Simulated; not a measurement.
Chalcopyrite CuInS2 was calculated with r²SCAN (PAW).

Run with plane-wave cutoff 560 eV, 10×10×10 k mesh, Fermi–Dirac smearing 0.01 eV, no spin polarisation, scalar-relativistic PAW data made under PBE.

Shape and atoms are relaxed at each volume.

The direct gap at Γ against volume; x = 100 ln(V/21.212 Å³). One gap is withheld.

```
V (Å³/atom)      x  gap (eV)
-----------  -----  --------
20.363       -4.08     0.488
20.787       -2.02     0.422
21.212        0.00     0.358
21.636        1.98     0.298
22.060        3.92         ?
```

Task: Fit a straight line to the rows shown, give the volume deformation potential and predict the withheld gap.

Result: Means of the 4 rows: x̄ = -1.030, ȳ = 0.3915 eV. Σ(x − x̄)(y − ȳ) = -0.6405 and Σ(x − x̄)² = 20.404, so the slope is -0.0314 eV per unit of x, and dE_g/d ln V = -3.1 eV. At x = 3.92: 0.3915 + (-0.0314) × (3.92 − (-1.030)) = 0.236 eV. The run gives 0.241 eV, 0.005 eV above the line, as the curve bends the same way over all rows.

Measured, for comparison: band gap 1.55 eV (temperature not stated, not corrected to a static lattice, direct or pseudo-direct at Γ; as tabulated in Ghosh et al. (2024), arXiv:2401.16805).

Spin–orbit coupling is not included.

Note: the bulk modulus comes from volumes at which shape and atoms were relaxed.
